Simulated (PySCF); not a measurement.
# B2 (triplet): spin, charge, geometry and surroundings

Aim: change spin, charge, geometry, field or solvent of B2 (triplet), one at a time, and compare with the base run.

Computed with PySCF 2.14.0. Level: method and basis as typed in the scripts.

## (1) Starting geometry

B2 (triplet): 2 atoms, charge 0, spin multiplicity 3.

Bond lengths: B1–B2 1.467 Å.

## (2) The run that the others are compared with

File input.py:

```python
from pyscf import gto, dft

mol = gto.M(
    atom='B 0 0 0; B 0 0 1.467',
    basis='def2-svp',
    charge=0,
    spin=2,
    verbose=4,
)
mf = dft.UKS(mol, xc='pbe')
mf.kernel()
mf.stability(internal=True, external=True)
mf.dip_moment()
print('orbital energies (hartree):', [e[max(0, n-3):n+3].round(4) for e, n in zip(mf.mo_energy, mol.nelec)])
```

Run with:

```
$ OMP_NUM_THREADS=1 python input.py
```

The log of this run is left out.

Base result: E(SCF) = -49.274127 Eh, 7 cycles, ⟨S²⟩ = 2.005, μ = 0.00 D, internal unstable; real -> complex stable; UHF/UKS -> GHF/GKS unstable.

The bond length is a typed value, not an optimised one. A lower solution of the same kind exists, so this energy is an upper bound. The triplet is typed in the script; nothing here shows that it is the ground state.

## (3) PCM, ε = 20.5

Run 1 changes solvent: none (gas phase) → PCM, ε = 20.5; step after the SCF: stability → analyze.

File input.py:

```python
from pyscf import gto, dft, solvent

mol = gto.M(
    atom='B 0 0 0; B 0 0 1.467',
    basis='def2-svp',
    charge=0,
    spin=2,
    verbose=4,
)
mf = dft.UKS(mol, xc='pbe')
mf = solvent.PCM(mf)
mf.with_solvent.eps = 20.5
mf.kernel()
mf.analyze()
print('orbital energies (hartree):', [e[max(0, n-3):n+3].round(4) for e, n in zip(mf.mo_energy, mol.nelec)])
```

Run with:

```
$ OMP_NUM_THREADS=1 python input.py
```

The program printed:

```text
PySCF version 2.14.0

[INPUT] verbose = 4
[INPUT] num. atoms = 2
[INPUT] num. electrons = 10
[INPUT] charge = 0
[INPUT] spin (= nelec alpha-beta = 2S) = 2
[INPUT] symmetry False subgroup None
[INPUT] Mole.unit = angstrom
[INPUT] Symbol           X                Y                Z      unit          X                Y                Z       unit  Magmom
[INPUT]  1 B      0.000000000000   0.000000000000   0.000000000000 AA    0.000000000000   0.000000000000   0.000000000000 Bohr   0.0
[INPUT]  2 B      0.000000000000   0.000000000000   1.467000000000 AA    0.000000000000   0.000000000000   2.772228224737 Bohr   0.0

nuclear repulsion = 9.01801654601227
number of shells = 12
number of NR pGTOs = 48
number of NR cGTOs = 28
basis = def2-svp
ecp = {}

******** <class 'pyscf.solvent._attach_solvent.PCMUKS'> ********
method = PCMUKS
initial guess = minao
damping factor = 0
level_shift factor = 0
DIIS = <class 'pyscf.scf.diis.CDIIS'>
diis_start_cycle = 1
diis_space = 8
diis_damp = 0
SCF conv_tol = 1e-09
SCF conv_tol_grad = None
SCF max_cycles = 50
direct_scf = True
direct_scf_tol = 1e-13
number electrons alpha = 6  beta = 4
XC library pyscf.dft.libxc version 7.0.0
    S. Lehtola, C. Steigemann, M. J.T. Oliveira, and M. A.L. Marques.,  SoftwareX 7, 1–5 (2018)
XC functionals = pbe
    J. P. Perdew, K. Burke, and M. Ernzerhof.,  Phys. Rev. Lett. 77, 3865 (1996)
    J. P. Perdew, K. Burke, and M. Ernzerhof.,  Phys. Rev. Lett. 78, 1396 (1997)
    J. P. Perdew, K. Burke, and M. Ernzerhof.,  Phys. Rev. Lett. 77, 3865 (1996)
    J. P. Perdew, K. Burke, and M. Ernzerhof.,  Phys. Rev. Lett. 78, 1396 (1997)
radial grids:
    Treutler-Ahlrichs [JCP 102, 346 (1995); DOI:10.1063/1.469408] (M4) radial grids

becke partition: Becke, JCP 88, 2547 (1988); DOI:10.1063/1.454033
pruning grids: <function nwchem_prune>
grids dens level: 3
symmetrized grids: False
atomic radii adjust function: <function treutler_atomic_radii_adjust>
small_rho_cutoff = 0
******** <class 'pyscf.solvent.pcm.PCM'> (In testing) ********

WARN: PCM is an experimental feature. It is still in testing.
Features and APIs may be changed in the future.

lebedev_order = 29 (302 grids per sphere)
eps = 20.5
frozen = False
Set gradient conv threshold to 3.16228e-05
tot grids = 28096
PCM E_diel = -2.28154947065944e-05
Solvent Energy = -2.28154947065944e-05
init E= -49.4228474962477
[... the frontier-level lines of each cycle are left out ...]

PCM E_diel = -6.70900980908888e-05
Solvent Energy = -6.70900980908888e-05
cycle= 1 E= -49.2682534126955  delta_E= 0.155  |g|= 0.0767  |ddm|= 1.26
PCM E_diel = -3.34165745079009e-05
Solvent Energy = -3.34165745079009e-05
cycle= 2 E= -49.2713276426973  delta_E= -0.00307  |g|= 0.053  |ddm|= 0.422
PCM E_diel = -1.34910399712867e-05
Solvent Energy = -1.34910399712867e-05
cycle= 3 E= -49.2740600683154  delta_E= -0.00273  |g|= 0.00845  |ddm|= 0.102
PCM E_diel = -1.41691300802829e-05
Solvent Energy = -1.41691300802829e-05
cycle= 4 E= -49.274138378932  delta_E= -7.83e-05  |g|= 0.00137  |ddm|= 0.0379
PCM E_diel = -1.411500847676e-05
Solvent Energy = -1.411500847676e-05
cycle= 5 E= -49.2741407357829  delta_E= -2.36e-06  |g|= 9.16e-05  |ddm|= 0.00898
PCM E_diel = -1.41163671032942e-05
Solvent Energy = -1.41163671032942e-05
cycle= 6 E= -49.2741407506728  delta_E= -1.49e-08  |g|= 1.27e-05  |ddm|= 0.000285
PCM E_diel = -1.4116764273006e-05
Solvent Energy = -1.4116764273006e-05
cycle= 7 E= -49.2741407509668  delta_E= -2.94e-10  |g|= 4.97e-07  |ddm|= 4.41e-05
PCM E_diel = -1.41167039333786e-05
Solvent Energy = -1.41167039333786e-05
Extra cycle  E= -49.2741407509671  delta_E= -2.7e-13  |g|= 2.99e-07  |ddm|= 3.58e-06
converged SCF energy = -49.2741407509671  <S^2> = 2.005053  2S+1 = 3.0033668
**** SCF Summaries ****
Total Energy =                         -49.274140750967078
Nuclear Repulsion Energy =               9.018016546012269
One-electron Energy =                  -82.656178616923228
Two-electron Energy =                   24.364035436647814
Two-electron Coulomb Energy =           32.204866599698654
DFT Exchange-Correlation Energy =       -7.840831163050840
**** MO energy ****
                             alpha | beta                alpha | beta
MO #1   energy= -6.59129116064691  | -6.58084369790827  occ= 1 | 1
MO #2   energy= -6.58978835330427  | -6.57931139792319  occ= 1 | 1
MO #3   energy= -0.512007070382794 | -0.455154049728168 occ= 1 | 1
MO #4   energy= -0.258926574252952 | -0.228115443912291 occ= 1 | 1
MO #5   energy= -0.236185603142634 | -0.178901841783589 occ= 1 | 0
MO #6   energy= -0.236185603142633 | -0.168285213789819 occ= 1 | 0
MO #7   energy= -0.192170555357934 | -0.168285213789817 occ= 0 | 0
MO #8   energy= -0.034562476086801 | 0.0171041166440478 occ= 0 | 0
MO #9   energy= -0.0345624760867999 | 0.0171041166440514 occ= 0 | 0
MO #10  energy= 0.168272913866691  | 0.201129263682179  occ= 0 | 0
MO #11  energy= 0.205972725569273  | 0.226020389654227  occ= 0 | 0
MO #12  energy= 0.220537849550672  | 0.232062898716152  occ= 0 | 0
MO #13  energy= 0.227307777720447  | 0.264264364150813  occ= 0 | 0
MO #14  energy= 0.227307777720451  | 0.267090847647023  occ= 0 | 0
MO #15  energy= 0.24475651972097   | 0.267090847647025  occ= 0 | 0
MO #16  energy= 0.315930079111262  | 0.354667078624464  occ= 0 | 0
MO #17  energy= 0.315930079111265  | 0.354667078624469  occ= 0 | 0
MO #18  energy= 0.571253705019619  | 0.607705637671974  occ= 0 | 0
MO #19  energy= 0.820566045358136  | 0.899883360550636  occ= 0 | 0
MO #20  energy= 0.820566623684692  | 0.899883360550636  occ= 0 | 0
MO #21  energy= 0.856027033404942  | 0.903959340142199  occ= 0 | 0
MO #22  energy= 0.856027033404944  | 0.903959910952934  occ= 0 | 0
MO #23  energy= 1.09015772945913   | 1.17352918473458   occ= 0 | 0
MO #24  energy= 1.09015822025881   | 1.17352980679951   occ= 0 | 0
MO #25  energy= 1.24781695055802   | 1.28108419690649   occ= 0 | 0
MO #26  energy= 1.48527957326834   | 1.5305332137376    occ= 0 | 0
MO #27  energy= 1.48527957326834   | 1.5305332137376    occ= 0 | 0
MO #28  energy= 1.79772332921421   | 1.81260143448631   occ= 0 | 0

To work with the spin densities directly, `use mulliken_meta_spin()` only printing them here.

 ** Mulliken spin pop alpha/beta on meta-lowdin orthogonal AOs **
 ** Mulliken Spin Density (per AO)  **
spin_pop of  0 B 1s       -0.00000
spin_pop of  0 B 2s        0.03259
spin_pop of  0 B 3s        0.00036
spin_pop of  0 B 2px       0.49725
spin_pop of  0 B 2py       0.49725
spin_pop of  0 B 2pz      -0.02968
spin_pop of  0 B 3px       0.00136
spin_pop of  0 B 3py       0.00136
spin_pop of  0 B 3pz      -0.00219
spin_pop of  0 B 3dxy      0.00000
spin_pop of  0 B 3dyz      0.00138
spin_pop of  0 B 3dz^2    -0.00108
spin_pop of  0 B 3dxz      0.00138
spin_pop of  0 B 3dx2-y2    0.00000
spin_pop of  1 B 1s       -0.00000
spin_pop of  1 B 2s        0.03259
spin_pop of  1 B 3s        0.00036
spin_pop of  1 B 2px       0.49725
spin_pop of  1 B 2py       0.49725
spin_pop of  1 B 2pz      -0.02968
spin_pop of  1 B 3px       0.00136
spin_pop of  1 B 3py       0.00136
spin_pop of  1 B 3pz      -0.00219
spin_pop of  1 B 3dxy      0.00000
spin_pop of  1 B 3dyz      0.00138
spin_pop of  1 B 3dz^2    -0.00108
spin_pop of  1 B 3dxz      0.00138
spin_pop of  1 B 3dx2-y2    0.00000
 ** Mulliken Spin Density (per atom)  **
spin density of  0 B =      1.00000
spin density of  1 B =      1.00000
 ** Mulliken pop alpha/beta on meta-lowdin orthogonal AOs **
 ** Mulliken pop       alpha | beta **
pop of  0 B 1s        0.99988 | 0.99988
pop of  0 B 2s        0.63177 | 0.59918
pop of  0 B 3s        0.00197 | 0.00160
pop of  0 B 2px       0.49725 | 0.00000
pop of  0 B 2py       0.49725 | 0.00000
pop of  0 B 2pz       0.36206 | 0.39174
pop of  0 B 3px       0.00136 | 0.00000
pop of  0 B 3py       0.00136 | 0.00000
pop of  0 B 3pz       0.00306 | 0.00525
pop of  0 B 3dxy      0.00000 | 0.00000
pop of  0 B 3dyz      0.00138 | 0.00000
pop of  0 B 3dz^2     0.00127 | 0.00235
pop of  0 B 3dxz      0.00138 | 0.00000
pop of  0 B 3dx2-y2    0.00000 | 0.00000
pop of  1 B 1s        0.99988 | 0.99988
pop of  1 B 2s        0.63177 | 0.59918
pop of  1 B 3s        0.00197 | 0.00160
pop of  1 B 2px       0.49725 | 0.00000
pop of  1 B 2py       0.49725 | 0.00000
pop of  1 B 2pz       0.36206 | 0.39174
pop of  1 B 3px       0.00136 | 0.00000
pop of  1 B 3py       0.00136 | 0.00000
pop of  1 B 3pz       0.00306 | 0.00525
pop of  1 B 3dxy      0.00000 | 0.00000
pop of  1 B 3dyz      0.00138 | 0.00000
pop of  1 B 3dz^2     0.00127 | 0.00235
pop of  1 B 3dxz      0.00138 | 0.00000
pop of  1 B 3dx2-y2    0.00000 | 0.00000
In total             6.00000 | 4.00000
 ** Mulliken atomic charges   ( Nelec_alpha | Nelec_beta ) **
charge of  0B =      0.00000  (     3.00000      2.00000 )
charge of  1B =     -0.00000  (     3.00000      2.00000 )
Dipole moment(X, Y, Z, Debye): -0.00000,  0.00000, -0.00000
orbital energies (hartree): [array([-0.2589, -0.2362, -0.2362, -0.1922, -0.0346, -0.0346]), array([-6.5793, -0.4552, -0.2281, -0.1789, -0.1683, -0.1683])]
```

It took 1.6 s on 1 thread of Arm Neoverse V1, shared host.

Outcome: E(SCF) = -49.274141 Eh (-0.0004 eV from the base), 7 cycles, ⟨S²⟩ = 2.005, μ = 0.00 D.

## (4) Charge +1 (quartet)

Run 2 changes charge: 0 → 1; spin (2S): 2 → 3.

Changes to input.py since step 2:

```diff
@@ -5,4 +5,4 @@
     basis='def2-svp',
-    charge=0,
-    spin=2,
+    charge=1,
+    spin=3,
     verbose=4,
```

Run with:

```
$ OMP_NUM_THREADS=1 python input.py
```

The program printed:

```text
PySCF version 2.14.0

[INPUT] verbose = 4
[INPUT] num. atoms = 2
[INPUT] num. electrons = 9
[INPUT] charge = 1
[INPUT] spin (= nelec alpha-beta = 2S) = 3
[INPUT] symmetry False subgroup None
[INPUT] Mole.unit = angstrom
[INPUT] Symbol           X                Y                Z      unit          X                Y                Z       unit  Magmom
[INPUT]  1 B      0.000000000000   0.000000000000   0.000000000000 AA    0.000000000000   0.000000000000   0.000000000000 Bohr   0.0
[INPUT]  2 B      0.000000000000   0.000000000000   1.467000000000 AA    0.000000000000   0.000000000000   2.772228224737 Bohr   0.0

nuclear repulsion = 9.01801654601227
number of shells = 12
number of NR pGTOs = 48
number of NR cGTOs = 28
basis = def2-svp
ecp = {}

******** <class 'pyscf.dft.uks.UKS'> ********
method = UKS
initial guess = minao
damping factor = 0
level_shift factor = 0
DIIS = <class 'pyscf.scf.diis.CDIIS'>
diis_start_cycle = 1
diis_space = 8
diis_damp = 0
SCF conv_tol = 1e-09
SCF conv_tol_grad = None
SCF max_cycles = 50
direct_scf = True
direct_scf_tol = 1e-13
number electrons alpha = 6  beta = 3
XC library pyscf.dft.libxc version 7.0.0
    S. Lehtola, C. Steigemann, M. J.T. Oliveira, and M. A.L. Marques.,  SoftwareX 7, 1–5 (2018)
XC functionals = pbe
    J. P. Perdew, K. Burke, and M. Ernzerhof.,  Phys. Rev. Lett. 77, 3865 (1996)
    J. P. Perdew, K. Burke, and M. Ernzerhof.,  Phys. Rev. Lett. 78, 1396 (1997)
    J. P. Perdew, K. Burke, and M. Ernzerhof.,  Phys. Rev. Lett. 77, 3865 (1996)
    J. P. Perdew, K. Burke, and M. Ernzerhof.,  Phys. Rev. Lett. 78, 1396 (1997)
radial grids:
    Treutler-Ahlrichs [JCP 102, 346 (1995); DOI:10.1063/1.469408] (M4) radial grids

becke partition: Becke, JCP 88, 2547 (1988); DOI:10.1063/1.454033
pruning grids: <function nwchem_prune>
grids dens level: 3
symmetrized grids: False
atomic radii adjust function: <function treutler_atomic_radii_adjust>
small_rho_cutoff = 0
Set gradient conv threshold to 3.16228e-05
tot grids = 28096
init E= -49.422824680753
[... the frontier-level lines of each cycle are left out ...]

cycle= 1 E= -48.9000029173273  delta_E= 0.523  |g|= 0.137  |ddm|= 1.37
cycle= 2 E= -48.923147121913  delta_E= -0.0231  |g|= 0.0249  |ddm|= 0.589
cycle= 3 E= -48.9237974781881  delta_E= -0.00065  |g|= 0.00662  |ddm|= 0.0793
cycle= 4 E= -48.923841212284  delta_E= -4.37e-05  |g|= 0.00241  |ddm|= 0.0133
cycle= 5 E= -48.9238476949735  delta_E= -6.48e-06  |g|= 0.000113  |ddm|= 0.00359
cycle= 6 E= -48.9238477173302  delta_E= -2.24e-08  |g|= 4.49e-06  |ddm|= 0.000323
cycle= 7 E= -48.9238477173527  delta_E= -2.25e-11  |g|= 2.2e-07  |ddm|= 8.23e-06
Extra cycle  E= -48.9238477173527  delta_E= -2.84e-14  |g|= 1.36e-07  |ddm|= 5.32e-07
converged SCF energy = -48.9238477173527  <S^2> = 3.7642977  2S+1 = 4.0071425
uhf_internal: lowest eigs of H = [0.01768481 0.01768737 0.20466772]
<class 'pyscf.dft.uks.UKS'> wavefunction is stable in the internal stability analysis

WARN: Not enough eigenvectors (len(x0)=1, nroots=3)

uhf_real2complex: lowest eigs of H = [0.04054125]
<class 'pyscf.dft.uks.UKS'> wavefunction is stable in the real -> complex stability analysis
uhf_external: lowest eigs of H = [-0.34942686 -0.31431202 -0.10760158]
<class 'pyscf.dft.uks.UKS'> wavefunction has an UHF/UKS -> GHF/GKS instability

WARN: System has nonzero charge 1; the dipole moment is origin-dependent.
Location of origin: [0. 0. 0.]

Dipole moment(X, Y, Z, Debye):  0.00000,  0.00000,  3.52315
orbital energies (hartree): [array([-0.5871, -0.5341, -0.5341, -0.5171, -0.3353, -0.3353]), array([-6.9226, -6.921 , -0.7458, -0.4561, -0.4355, -0.4355])]
```

Wall time 3 s (1 thread of Arm Neoverse V1, shared host).

Outcome: E(SCF) = -48.923848 Eh (+9.5316 eV from the base), 7 cycles, ⟨S²⟩ = 3.764, internal stable; real -> complex stable; UHF/UKS -> GHF/GKS unstable.

The dipole of an ion depends on the origin.

## (5) Bond 1.364 Å

Run 3 changes bond length: 1.467 Å → 1.364 Å.

Changes to input.py since step 2:

```diff
@@ -3,3 +3,3 @@
 mol = gto.M(
-    atom='B 0 0 0; B 0 0 1.467',
+    atom='B 0 0 0; B 0 0 1.364',
     basis='def2-svp',
```

Run with:

```
$ OMP_NUM_THREADS=1 python input.py
```

The program printed:

```text
PySCF version 2.14.0

[INPUT] verbose = 4
[INPUT] num. atoms = 2
[INPUT] num. electrons = 10
[INPUT] charge = 0
[INPUT] spin (= nelec alpha-beta = 2S) = 2
[INPUT] symmetry False subgroup None
[INPUT] Mole.unit = angstrom
[INPUT] Symbol           X                Y                Z      unit          X                Y                Z       unit  Magmom
[INPUT]  1 B      0.000000000000   0.000000000000   0.000000000000 AA    0.000000000000   0.000000000000   0.000000000000 Bohr   0.0
[INPUT]  2 B      0.000000000000   0.000000000000   1.364000000000 AA    0.000000000000   0.000000000000   2.577586433907 Bohr   0.0

nuclear repulsion = 9.69899580131965
number of shells = 12
number of NR pGTOs = 48
number of NR cGTOs = 28
basis = def2-svp
ecp = {}

******** <class 'pyscf.dft.uks.UKS'> ********
method = UKS
initial guess = minao
damping factor = 0
level_shift factor = 0
DIIS = <class 'pyscf.scf.diis.CDIIS'>
diis_start_cycle = 1
diis_space = 8
diis_damp = 0
SCF conv_tol = 1e-09
SCF conv_tol_grad = None
SCF max_cycles = 50
direct_scf = True
direct_scf_tol = 1e-13
number electrons alpha = 6  beta = 4
XC library pyscf.dft.libxc version 7.0.0
    S. Lehtola, C. Steigemann, M. J.T. Oliveira, and M. A.L. Marques.,  SoftwareX 7, 1–5 (2018)
XC functionals = pbe
    J. P. Perdew, K. Burke, and M. Ernzerhof.,  Phys. Rev. Lett. 77, 3865 (1996)
    J. P. Perdew, K. Burke, and M. Ernzerhof.,  Phys. Rev. Lett. 78, 1396 (1997)
    J. P. Perdew, K. Burke, and M. Ernzerhof.,  Phys. Rev. Lett. 77, 3865 (1996)
    J. P. Perdew, K. Burke, and M. Ernzerhof.,  Phys. Rev. Lett. 78, 1396 (1997)
radial grids:
    Treutler-Ahlrichs [JCP 102, 346 (1995); DOI:10.1063/1.469408] (M4) radial grids

becke partition: Becke, JCP 88, 2547 (1988); DOI:10.1063/1.454033
pruning grids: <function nwchem_prune>
grids dens level: 3
symmetrized grids: False
atomic radii adjust function: <function treutler_atomic_radii_adjust>
small_rho_cutoff = 0
Set gradient conv threshold to 3.16228e-05
tot grids = 28096
init E= -49.4774464414673
[... the frontier-level lines of each cycle are left out ...]

cycle= 1 E= -49.1813947072586  delta_E= 0.296  |g|= 0.203  |ddm|= 1.46
cycle= 2 E= -49.1319939540355  delta_E= 0.0494  |g|= 0.262  |ddm|= 1.46
cycle= 3 E= -49.2122778768078  delta_E= -0.0803  |g|= 0.0649  |ddm|= 1.33
cycle= 4 E= -49.1771931759606  delta_E= 0.0351  |g|= 0.13  |ddm|= 1.33
cycle= 5 E= -49.1814139895473  delta_E= -0.00422  |g|= 0.109  |ddm|= 0.189
cycle= 6 E= -49.2075221718508  delta_E= -0.0261  |g|= 0.0996  |ddm|= 1.37
cycle= 7 E= -49.2084348092488  delta_E= -0.000913  |g|= 0.0941  |ddm|= 0.0346

cycle= 8 E= -49.2374897869056  delta_E= -0.0291  |g|= 0.0794  |ddm|= 1.05
cycle= 9 E= -49.2376251750803  delta_E= -0.000135  |g|= 0.079  |ddm|= 0.0578
cycle= 10 E= -49.2390394375832  delta_E= -0.00141  |g|= 0.0699  |ddm|= 0.105
cycle= 11 E= -49.2432058989144  delta_E= -0.00417  |g|= 0.0284  |ddm|= 0.42
cycle= 12 E= -49.2439175951712  delta_E= -0.000712  |g|= 0.00702  |ddm|= 0.172
cycle= 13 E= -49.2439608585373  delta_E= -4.33e-05  |g|= 0.00073  |ddm|= 0.0512
cycle= 14 E= -49.2439608813261  delta_E= -2.28e-08  |g|= 0.000723  |ddm|= 0.0026
cycle= 15 E= -49.2439613948928  delta_E= -5.14e-07  |g|= 8.06e-06  |ddm|= 0.00351
cycle= 16 E= -49.2439613949776  delta_E= -8.48e-11  |g|= 1.01e-06  |ddm|= 7.19e-05
Extra cycle  E= -49.2439613949778  delta_E= -2.13e-13  |g|= 1.13e-06  |ddm|= 4.76e-06
converged SCF energy = -49.2439613949778  <S^2> = 2.0045481  2S+1 = 3.0030306
uhf_internal: lowest eigs of H = [-0.10267938  0.04222323  0.04224384]
<class 'pyscf.dft.uks.UKS'> wavefunction has an internal instability
uhf_real2complex: lowest eigs of H = [1.79826913e-16 4.20699311e-02 4.91343100e-02]
<class 'pyscf.dft.uks.UKS'> wavefunction is stable in the real -> complex stability analysis
uhf_external: lowest eigs of H = [-0.09299434 -0.05488414 -0.010745  ]
<class 'pyscf.dft.uks.UKS'> wavefunction has an UHF/UKS -> GHF/GKS instability
Dipole moment(X, Y, Z, Debye):  0.00000,  0.00000, -0.00002
orbital energies (hartree): [array([-0.2516, -0.2505, -0.2505, -0.194 , -0.0189, -0.0189]), array([-6.5703, -0.4667, -0.2218, -0.1799, -0.1794, -0.1794])]
```

Wall time 3.6 s (1 thread of Arm Neoverse V1, shared host).

Outcome: E(SCF) = -49.243961 Eh (+0.8208 eV from the base), ⟨S²⟩ = 2.005, μ = 0.00 D, internal unstable; real -> complex stable; UHF/UKS -> GHF/GKS unstable.

[end of part 1 of 2]
